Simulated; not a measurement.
# BH4 (doublet): B3LYP, wB97X-V, wB97M-V over a scan of the distance B1–H4 along a hydrogen transfer, cc-pVDZ

How well do these functionals follow the top wave-function level for BH4 (doublet) over a scan of the distance B1–H4 along a hydrogen transfer?

Program: an electronic-structure code, Gaussian basis. Level of theory: cc-pVDZ, all electrons in the functionals. These are calculated values, not measurements.

Plan: B3LYP, wB97X-V, wB97M-V, at 1.110 Å; 1.194 Å; 1.268 Å; 1.343 Å; 1.418 Å; 1.493 Å; 1.568 Å; 1.643 Å; 1.718 Å.

6 further runs of the same task are left out: 6 for a known fault of the program.

### Step 1. The system

The geometry derives from fragments relaxed apart (PBE0/def2-TZVP) and kept rigid, so it is no stationary point. A hydrogen atom is moved between rigid fragments.

5 atoms, charge 0, spin multiplicity 2.

Atoms are counted from 1 here; the program's logs count them from 0.

Bond lengths: B1–H2 1.193 Å, B1–H3 1.193 Å, B1–H4 1.193 Å. Angles: H2–B1–H3 120.0°, H2–B1–H4 120.0°, H3–B1–H4 120.0°.

No dispersion term is added; wB97X-V, wB97M-V hold VV10 nonlocal correlation. B3LYP takes the VWN-RPA correlation.

The geometry shown and the zero of energy belong to the point 1.194 Å. The yardstick, FCI, and other wave-function levels (R restricted, U unrestricted, valence and pair active spaces) come from earlier runs.

### Step 2. B3LYP, 1.110 Å

Contents of in.yaml:

```yaml
crystal:
  periodic: [false, false, false]
  atoms:
    - {symbol: B, position_ang: [-0.161589, 0.000000, 0.000000]}
    - {symbol: H, position_ang: [-0.758322, 1.033571, 0.000000]}
    - {symbol: H, position_ang: [-0.758322, -1.033571, 0.000000]}
    - {symbol: H, position_ang: [0.948411, 0.000000, 0.000000]}
    - {symbol: H, position_ang: [2.301411, 0.000000, 0.000000]}
basis:
  gaussian: {orbitals: cc-pVDZ}
magnetization: {spin_polarized: true, initial_magnetization: 1}
hamiltonian: {xc: {name: B3LYP}}
```

Run with:

```bash
> dft run in.yaml --threads 1 --pin off --events-out ev --progress --plain --max-ram 2816MiB --backend cpu
```

What it wrote, cut to the lines that bear on the results:

```text
Functional definition: B3LYP
  name "B3LYP"
  cite "Stephens, Devlin, Chabalowski & Frisch, J. Phys. Chem. 98, 11623 (1994) doi:10.1021/j100096a001"
  cite "Becke, Phys. Rev. A 38, 3098 (1988) doi:10.1103/PhysRevA.38.3098"
  cite "Lee, Yang & Parr, Phys. Rev. B 37, 785 (1988) doi:10.1103/PhysRevB.37.785"
  cite "Vosko, Wilk & Nusair, Can. J. Phys. 58, 1200 (1980) doi:10.1139/p80-159"
[...]
386 factors; their error is unknown
[...]
mean field -737.35910203 eV, -27.0974471997 hartree, gradient 8.8e-6 eV, S^2 0.751870; 0 other end points of the search recorded, 0 dependent functions left out
reference -737.35931561 eV, -27.0974550486 hartree; 5, 4 occupied and 29, 30 virtual orbitals, 386 factors
Total energy: -737.35931561 eV, -27.0974550486 hartree
```

It took 0.76 s on 1 thread of AMD EPYC 7R13, shared host.

From the report: ⟨S²⟩ of the determinant 0.752 (pure doublet: 0.75).

### Step 3. B3LYP, 1.194 Å

Contents of in.yaml:

```yaml
crystal:
  periodic: [false, false, false]
  atoms:
    - {symbol: B, position_ang: [-0.167257, 0.000000, 0.000000]}
    - {symbol: H, position_ang: [-0.763990, 1.033571, 0.000000]}
    - {symbol: H, position_ang: [-0.763990, -1.033571, 0.000000]}
    - {symbol: H, position_ang: [1.026208, 0.000000, 0.000000]}
    - {symbol: H, position_ang: [2.295743, 0.000000, 0.000000]}
basis:
  gaussian: {orbitals: cc-pVDZ}
magnetization: {spin_polarized: true, initial_magnetization: 1}
hamiltonian: {xc: {name: B3LYP}}
```

The command is unchanged.

What it wrote, cut to the lines that bear on the results:

```text
Functional definition: B3LYP
  name "B3LYP"
  cite "Stephens, Devlin, Chabalowski & Frisch, J. Phys. Chem. 98, 11623 (1994) doi:10.1021/j100096a001"
  cite "Becke, Phys. Rev. A 38, 3098 (1988) doi:10.1103/PhysRevA.38.3098"
  cite "Lee, Yang & Parr, Phys. Rev. B 37, 785 (1988) doi:10.1103/PhysRevB.37.785"
  cite "Vosko, Wilk & Nusair, Can. J. Phys. 58, 1200 (1980) doi:10.1139/p80-159"
[...]
386 factors; their error is unknown
[...]
mean field -737.50588255 eV, -27.1028412843 hartree, gradient 9.7e-6 eV, S^2 0.752743; 0 other end points of the search recorded, 0 dependent functions left out
reference -737.50609598 eV, -27.1028491277 hartree; 5, 4 occupied and 29, 30 virtual orbitals, 386 factors
Total energy: -737.50609598 eV, -27.1028491277 hartree
```

It took 0.43 s on 1 thread of AMD EPYC 7R13, shared host.

From the report: ⟨S²⟩ of the determinant 0.753 (pure doublet: 0.75).

### Step 4. B3LYP, 1.268 Å

Contents of in.yaml:

```yaml
crystal:
  periodic: [false, false, false]
  atoms:
    - {symbol: B, position_ang: [-0.172318, 0.000000, 0.000000]}
    - {symbol: H, position_ang: [-0.769052, 1.033571, 0.000000]}
    - {symbol: H, position_ang: [-0.769052, -1.033571, 0.000000]}
    - {symbol: H, position_ang: [1.095682, 0.000000, 0.000000]}
    - {symbol: H, position_ang: [2.290682, 0.000000, 0.000000]}
basis:
  gaussian: {orbitals: cc-pVDZ}
magnetization: {spin_polarized: true, initial_magnetization: 1}
hamiltonian: {xc: {name: B3LYP}}
```

Launched as before.

What it wrote, cut to the lines that bear on the results:

```text
Functional definition: B3LYP
  name "B3LYP"
  cite "Stephens, Devlin, Chabalowski & Frisch, J. Phys. Chem. 98, 11623 (1994) doi:10.1021/j100096a001"
  cite "Becke, Phys. Rev. A 38, 3098 (1988) doi:10.1103/PhysRevA.38.3098"
  cite "Lee, Yang & Parr, Phys. Rev. B 37, 785 (1988) doi:10.1103/PhysRevB.37.785"
  cite "Vosko, Wilk & Nusair, Can. J. Phys. 58, 1200 (1980) doi:10.1139/p80-159"
[...]
386 factors; their error is unknown
[...]
mean field -737.51809547 eV, -27.1032901009 hartree, gradient 9.4e-6 eV, S^2 0.753870; 0 other end points of the search recorded, 0 dependent functions left out
reference -737.51830888 eV, -27.1032979435 hartree; 5, 4 occupied and 29, 30 virtual orbitals, 386 factors
Total energy: -737.51830888 eV, -27.1032979435 hartree
```

Run time: 0.46 s. Hardware: 1 thread of AMD EPYC 7R13, shared host.

From the report: ⟨S²⟩ of the determinant 0.754 (pure doublet: 0.75).

From 1.194 Å: -0.3 kcal/mol.

### Step 5. B3LYP, 1.343 Å

Contents of in.yaml:

```yaml
crystal:
  periodic: [false, false, false]
  atoms:
    - {symbol: B, position_ang: [-0.177412, 0.000000, 0.000000]}
    - {symbol: H, position_ang: [-0.774145, 1.033571, 0.000000]}
    - {symbol: H, position_ang: [-0.774145, -1.033571, 0.000000]}
    - {symbol: H, position_ang: [1.165588, 0.000000, 0.000000]}
    - {symbol: H, position_ang: [2.285588, 0.000000, 0.000000]}
basis:
  gaussian: {orbitals: cc-pVDZ}
magnetization: {spin_polarized: true, initial_magnetization: 1}
hamiltonian: {xc: {name: B3LYP}}
```

Same command.

What it wrote, cut to the lines that bear on the results:

```text
Functional definition: B3LYP
  name "B3LYP"
  cite "Stephens, Devlin, Chabalowski & Frisch, J. Phys. Chem. 98, 11623 (1994) doi:10.1021/j100096a001"
  cite "Becke, Phys. Rev. A 38, 3098 (1988) doi:10.1103/PhysRevA.38.3098"
  cite "Lee, Yang & Parr, Phys. Rev. B 37, 785 (1988) doi:10.1103/PhysRevB.37.785"
  cite "Vosko, Wilk & Nusair, Can. J. Phys. 58, 1200 (1980) doi:10.1139/p80-159"
[...]
386 factors; their error is unknown
[...]
mean field -737.47707126 eV, -27.1017824890 hartree, gradient 1.6e-5 eV, S^2 0.755291; 0 other end points of the search recorded, 0 dependent functions left out
reference -737.47728479 eV, -27.1017903359 hartree; 5, 4 occupied and 29, 30 virtual orbitals, 386 factors
Total energy: -737.47728479 eV, -27.1017903359 hartree
```

Wall time 0.45 s (1 thread of AMD EPYC 7R13, shared host).

From the report: ⟨S²⟩ of the determinant 0.755 (pure doublet: 0.75).

From 1.194 Å: +0.7 kcal/mol.

### Step 6. B3LYP, 1.418 Å

Contents of in.yaml:

```yaml
crystal:
  periodic: [false, false, false]
  atoms:
    - {symbol: B, position_ang: [-0.182505, 0.000000, 0.000000]}
    - {symbol: H, position_ang: [-0.779238, 1.033571, 0.000000]}
    - {symbol: H, position_ang: [-0.779238, -1.033571, 0.000000]}
    - {symbol: H, position_ang: [1.235495, 0.000000, 0.000000]}
    - {symbol: H, position_ang: [2.280495, 0.000000, 0.000000]}
basis:
  gaussian: {orbitals: cc-pVDZ}
magnetization: {spin_polarized: true, initial_magnetization: 1}
hamiltonian: {xc: {name: B3LYP}}
```

The command is unchanged.

What it wrote, cut to the lines that bear on the results:

```text
Functional definition: B3LYP
  name "B3LYP"
  cite "Stephens, Devlin, Chabalowski & Frisch, J. Phys. Chem. 98, 11623 (1994) doi:10.1021/j100096a001"
  cite "Becke, Phys. Rev. A 38, 3098 (1988) doi:10.1103/PhysRevA.38.3098"
  cite "Lee, Yang & Parr, Phys. Rev. B 37, 785 (1988) doi:10.1103/PhysRevB.37.785"
  cite "Vosko, Wilk & Nusair, Can. J. Phys. 58, 1200 (1980) doi:10.1139/p80-159"
[...]
386 factors; their error is unknown
[...]
mean field -737.42686210 eV, -27.0999373364 hartree, gradient 2.5e-5 eV, S^2 0.756644; 1 other end points of the search recorded, 0 dependent functions left out
reference -737.42707568 eV, -27.0999451852 hartree; 5, 4 occupied and 29, 30 virtual orbitals, 386 factors
Total energy: -737.42707568 eV, -27.0999451852 hartree
```

Wall time 0.61 s (1 thread of AMD EPYC 7R13, shared host).

From the report: ⟨S²⟩ of the determinant 0.757 (pure doublet: 0.75).

From 1.194 Å: +1.8 kcal/mol.

### Step 7. B3LYP, 1.493 Å

Contents of in.yaml:

```yaml
crystal:
  periodic: [false, false, false]
  atoms:
    - {symbol: B, position_ang: [-0.187598, 0.000000, 0.000000]}
    - {symbol: H, position_ang: [-0.784331, 1.033571, 0.000000]}
    - {symbol: H, position_ang: [-0.784331, -1.033571, 0.000000]}
    - {symbol: H, position_ang: [1.305402, 0.000000, 0.000000]}
    - {symbol: H, position_ang: [2.275402, 0.000000, 0.000000]}
basis:
  gaussian: {orbitals: cc-pVDZ}
magnetization: {spin_polarized: true, initial_magnetization: 1}
hamiltonian: {xc: {name: B3LYP}}
```

Launched as before.

What it wrote, cut to the lines that bear on the results:

```text
Functional definition: B3LYP
  name "B3LYP"
  cite "Stephens, Devlin, Chabalowski & Frisch, J. Phys. Chem. 98, 11623 (1994) doi:10.1021/j100096a001"
  cite "Becke, Phys. Rev. A 38, 3098 (1988) doi:10.1103/PhysRevA.38.3098"
  cite "Lee, Yang & Parr, Phys. Rev. B 37, 785 (1988) doi:10.1103/PhysRevB.37.785"
  cite "Vosko, Wilk & Nusair, Can. J. Phys. 58, 1200 (1980) doi:10.1139/p80-159"
[...]
386 factors; their error is unknown
[...]
mean field -737.39559932 eV, -27.0987884501 hartree, gradient 3.1e-5 eV, S^2 0.757281; 1 other end points of the search recorded, 0 dependent functions left out
reference -737.39581221 eV, -27.0987962738 hartree; 5, 4 occupied and 29, 30 virtual orbitals, 386 factors
Total energy: -737.39581221 eV, -27.0987962738 hartree
```

It took 0.46 s on 1 thread of AMD EPYC 7R13, shared host.

From the report: ⟨S²⟩ of the determinant 0.757 (pure doublet: 0.75).

From 1.194 Å: +2.5 kcal/mol.

### Step 8. B3LYP, 1.568 Å

Contents of in.yaml:

```yaml
crystal:
  periodic: [false, false, false]
  atoms:
    - {symbol: B, position_ang: [-0.192691, 0.000000, 0.000000]}
    - {symbol: H, position_ang: [-0.789424, 1.033571, 0.000000]}
    - {symbol: H, position_ang: [-0.789424, -1.033571, 0.000000]}
    - {symbol: H, position_ang: [1.375309, 0.000000, 0.000000]}
    - {symbol: H, position_ang: [2.270309, 0.000000, 0.000000]}
basis:
  gaussian: {orbitals: cc-pVDZ}
magnetization: {spin_polarized: true, initial_magnetization: 1}
hamiltonian: {xc: {name: B3LYP}}
```

Launched as before.

What it wrote, cut to the lines that bear on the results:

```text
Functional definition: B3LYP
  name "B3LYP"
  cite "Stephens, Devlin, Chabalowski & Frisch, J. Phys. Chem. 98, 11623 (1994) doi:10.1021/j100096a001"
  cite "Becke, Phys. Rev. A 38, 3098 (1988) doi:10.1103/PhysRevA.38.3098"
  cite "Lee, Yang & Parr, Phys. Rev. B 37, 785 (1988) doi:10.1103/PhysRevB.37.785"
  cite "Vosko, Wilk & Nusair, Can. J. Phys. 58, 1200 (1980) doi:10.1139/p80-159"
[...]
386 factors; their error is unknown
[...]
mean field -737.38787443 eV, -27.0985045659 hartree, gradient 3.0e-5 eV, S^2 0.756775; 1 other end points of the search recorded, 0 dependent functions left out
reference -737.38808493 eV, -27.0985123017 hartree; 5, 4 occupied and 29, 30 virtual orbitals, 386 factors
Total energy: -737.38808493 eV, -27.0985123017 hartree
```

Wall time 0.52 s (1 thread of AMD EPYC 7R13, shared host).

From the report: ⟨S²⟩ of the determinant 0.757 (pure doublet: 0.75).

From 1.194 Å: +2.7 kcal/mol.

### Step 9. B3LYP, 1.643 Å

Contents of in.yaml:

```yaml
crystal:
  periodic: [false, false, false]
  atoms:
    - {symbol: B, position_ang: [-0.197784, 0.000000, 0.000000]}
    - {symbol: H, position_ang: [-0.794517, 1.033571, 0.000000]}
    - {symbol: H, position_ang: [-0.794517, -1.033571, 0.000000]}
    - {symbol: H, position_ang: [1.445216, 0.000000, 0.000000]}
    - {symbol: H, position_ang: [2.265216, 0.000000, 0.000000]}
basis:
  gaussian: {orbitals: cc-pVDZ}
magnetization: {spin_polarized: true, initial_magnetization: 1}
hamiltonian: {xc: {name: B3LYP}}
```

Launched as before.

What it wrote, cut to the lines that bear on the results:

```text
Functional definition: B3LYP
  name "B3LYP"
  cite "Stephens, Devlin, Chabalowski & Frisch, J. Phys. Chem. 98, 11623 (1994) doi:10.1021/j100096a001"
  cite "Becke, Phys. Rev. A 38, 3098 (1988) doi:10.1103/PhysRevA.38.3098"
  cite "Lee, Yang & Parr, Phys. Rev. B 37, 785 (1988) doi:10.1103/PhysRevB.37.785"
  cite "Vosko, Wilk & Nusair, Can. J. Phys. 58, 1200 (1980) doi:10.1139/p80-159"
[...]
386 factors; their error is unknown
[...]
mean field -737.37751415 eV, -27.0981238327 hartree, gradient 2.2e-5 eV, S^2 0.755425; 1 other end points of the search recorded, 0 dependent functions left out
reference -737.37772015 eV, -27.0981314030 hartree; 5, 4 occupied and 29, 30 virtual orbitals, 386 factors
Total energy: -737.37772015 eV, -27.0981314030 hartree
```

Run time: 0.67 s. Hardware: 1 thread of AMD EPYC 7R13, shared host.

From the report: ⟨S²⟩ of the determinant 0.755 (pure doublet: 0.75).

From 1.194 Å: +3.0 kcal/mol.

### Step 10. B3LYP, 1.718 Å

Contents of in.yaml:

```yaml
crystal:
  periodic: [false, false, false]
  atoms:
    - {symbol: B, position_ang: [-0.202877, 0.000000, 0.000000]}
    - {symbol: H, position_ang: [-0.799610, 1.033571, 0.000000]}
    - {symbol: H, position_ang: [-0.799610, -1.033571, 0.000000]}
    - {symbol: H, position_ang: [1.515123, 0.000000, 0.000000]}
    - {symbol: H, position_ang: [2.260123, 0.000000, 0.000000]}
basis:
  gaussian: {orbitals: cc-pVDZ}
magnetization: {spin_polarized: true, initial_magnetization: 1}
hamiltonian: {xc: {name: B3LYP}}
```

Launched as before.

What it wrote, cut to the lines that bear on the results:

```text
Functional definition: B3LYP
  name "B3LYP"
  cite "Stephens, Devlin, Chabalowski & Frisch, J. Phys. Chem. 98, 11623 (1994) doi:10.1021/j100096a001"
  cite "Becke, Phys. Rev. A 38, 3098 (1988) doi:10.1103/PhysRevA.38.3098"
  cite "Lee, Yang & Parr, Phys. Rev. B 37, 785 (1988) doi:10.1103/PhysRevB.37.785"
  cite "Vosko, Wilk & Nusair, Can. J. Phys. 58, 1200 (1980) doi:10.1139/p80-159"
[...]
386 factors; their error is unknown
[...]
mean field -737.30374468 eV, -27.0954128547 hartree, gradient 1.8e-5 eV, S^2 0.753948; 1 other end points of the search recorded, 0 dependent functions left out
reference -737.30394494 eV, -27.0954202138 hartree; 5, 4 occupied and 29, 30 virtual orbitals, 386 factors
Total energy: -737.30394494 eV, -27.0954202138 hartree
```

It took 0.83 s on 1 thread of AMD EPYC 7R13, shared host.

From the report: ⟨S²⟩ of the determinant 0.754 (pure doublet: 0.75).

From 1.194 Å: +4.7 kcal/mol.

### Step 11. wB97X-V, 1.110 Å

Contents of in.yaml:

```yaml
crystal:
  periodic: [false, false, false]
  atoms:
    - {symbol: B, position_ang: [-0.161589, 0.000000, 0.000000]}
    - {symbol: H, position_ang: [-0.758322, 1.033571, 0.000000]}
    - {symbol: H, position_ang: [-0.758322, -1.033571, 0.000000]}
    - {symbol: H, position_ang: [0.948411, 0.000000, 0.000000]}
    - {symbol: H, position_ang: [2.301411, 0.000000, 0.000000]}
basis:
  gaussian: {orbitals: cc-pVDZ}
magnetization: {spin_polarized: true, initial_magnetization: 1}
hamiltonian: {xc: {name: wB97X-V}}
```

The command is unchanged.

What it wrote, cut to the lines that bear on the results:

```text
Functional definition: wB97X-V
  name "wB97X-V"
  cite "Mardirossian & Head-Gordon, Phys. Chem. Chem. Phys. 16, 9904 (2014) doi:10.1039/C3CP54374A"
  cite "Becke, J. Chem. Phys. 107, 8554 (1997) doi:10.1063/1.475007"
  cite "Vydrov & Van Voorhis, J. Chem. Phys. 133, 244103 (2010) doi:10.1063/1.3521275"
[...]
      + integral(e_c_pw_opposite_spin*poly(b97_u_opposite, cos0, cos1)) + vv10(b, c)
386 factors; their error is unknown
126 factors; integrals over basis functions are off by at most 1.8e-5 eV
[...]
mean field -736.76289393 eV, -27.0755369559 hartree, gradient 2.3e-5 eV, S^2 0.752089; 0 other end points of the search recorded, 0 dependent functions left out
reference -736.76289342 eV, -27.0755369374 hartree; 5, 4 occupied and 29, 30 virtual orbitals, 386 factors
Total energy: -736.76289342 eV, -27.0755369374 hartree
```

It took 1.5 s on 1 thread of AMD EPYC 7R13, shared host.

From the report: ⟨S²⟩ of the determinant 0.752 (pure doublet: 0.75).

### Step 12. wB97X-V, 1.194 Å

Contents of in.yaml:

```yaml
crystal:
  periodic: [false, false, false]
  atoms:
    - {symbol: B, position_ang: [-0.167257, 0.000000, 0.000000]}
    - {symbol: H, position_ang: [-0.763990, 1.033571, 0.000000]}
    - {symbol: H, position_ang: [-0.763990, -1.033571, 0.000000]}
    - {symbol: H, position_ang: [1.026208, 0.000000, 0.000000]}
    - {symbol: H, position_ang: [2.295743, 0.000000, 0.000000]}
basis:
  gaussian: {orbitals: cc-pVDZ}
magnetization: {spin_polarized: true, initial_magnetization: 1}
hamiltonian: {xc: {name: wB97X-V}}
```

Launched as before.

What it wrote, cut to the lines that bear on the results:

```text
Functional definition: wB97X-V
  name "wB97X-V"
  cite "Mardirossian & Head-Gordon, Phys. Chem. Chem. Phys. 16, 9904 (2014) doi:10.1039/C3CP54374A"
  cite "Becke, J. Chem. Phys. 107, 8554 (1997) doi:10.1063/1.475007"
  cite "Vydrov & Van Voorhis, J. Chem. Phys. 133, 244103 (2010) doi:10.1063/1.3521275"
[...]
      + integral(e_c_pw_opposite_spin*poly(b97_u_opposite, cos0, cos1)) + vv10(b, c)
386 factors; their error is unknown
126 factors; integrals over basis functions are off by at most 1.7e-5 eV
[...]
mean field -736.89948893 eV, -27.0805567297 hartree, gradient 3.2e-5 eV, S^2 0.753179; 0 other end points of the search recorded, 0 dependent functions left out
reference -736.89948840 eV, -27.0805567101 hartree; 5, 4 occupied and 29, 30 virtual orbitals, 386 factors
Total energy: -736.89948840 eV, -27.0805567101 hartree
```

Wall time 1.7 s (1 thread of AMD EPYC 7R13, shared host).

From the report: ⟨S²⟩ of the determinant 0.753 (pure doublet: 0.75).

### Step 13. wB97X-V, 1.268 Å

Contents of in.yaml:

```yaml
crystal:
  periodic: [false, false, false]
  atoms:
    - {symbol: B, position_ang: [-0.172318, 0.000000, 0.000000]}
    - {symbol: H, position_ang: [-0.769052, 1.033571, 0.000000]}
    - {symbol: H, position_ang: [-0.769052, -1.033571, 0.000000]}
    - {symbol: H, position_ang: [1.095682, 0.000000, 0.000000]}
    - {symbol: H, position_ang: [2.290682, 0.000000, 0.000000]}
basis:
  gaussian: {orbitals: cc-pVDZ}
magnetization: {spin_polarized: true, initial_magnetization: 1}
hamiltonian: {xc: {name: wB97X-V}}
```

Same command.

What it wrote:

```text
Functional definition: wB97X-V
  name "wB97X-V"
  cite "Mardirossian & Head-Gordon, Phys. Chem. Chem. Phys. 16, 9904 (2014) doi:10.1039/C3CP54374A"
  cite "Becke, J. Chem. Phys. 107, 8554 (1997) doi:10.1063/1.475007"
  cite "Vydrov & Van Voorhis, J. Chem. Phys. 133, 244103 (2010) doi:10.1063/1.3521275"
  parameter omega = 0.3/bohr
  parameter cx = 0.167
  parameter cx1 = 0.603
  parameter cx2 = 1.194
  parameter css0 = 0.556
  parameter css1 = -0.257
  parameter cos0 = 1.219
  parameter cos1 = -1.850
  parameter b = 6.0
  parameter c = 0.01
  exchange = spin_sum(e_x_unif_sr(omega)*poly(b97_u_x, 1 - cx, cx1, cx2)) + cx*exact_x_sr(omega) + exact_x_lr(omega)
  correlation = spin_sum(e_c_pw_same_spin*poly(b97_u_same, css0, css1))
      + integral(e_c_pw_opposite_spin*poly(b97_u_opposite, cos0, cos1)) + vv10(b, c)
386 factors; their error is unknown
126 factors; integrals over basis functions are off by at most 1.6e-5 eV
mean field evaluation 1: about -736.5386 eV, gradient 5.0e0 eV
mean field evaluation 2: about -736.8427 eV, gradient 1.7e0 eV
mean field evaluation 4: about -736.9086 eV, gradient 1.7e-1 eV
mean field evaluation 8: about -736.8980 eV, gradient 1.3e-2 eV
mean field -736.89796601 eV, -27.0805007634 hartree, gradient 3.0e-5 eV, S^2 0.754644; 0 other end points of the search recorded, 0 dependent functions left out
reference -736.89796545 eV, -27.0805007431 hartree; 5, 4 occupied and 29, 30 virtual orbitals, 386 factors
Total energy: -736.89796545 eV, -27.0805007431 hartree
```

Wall time 1.4 s (1 thread of AMD EPYC 7R13, shared host).

From the report: ⟨S²⟩ of the determinant 0.755 (pure doublet: 0.75).

From 1.194 Å: 0.0 kcal/mol.

(Part 1 of 3 ends here.)
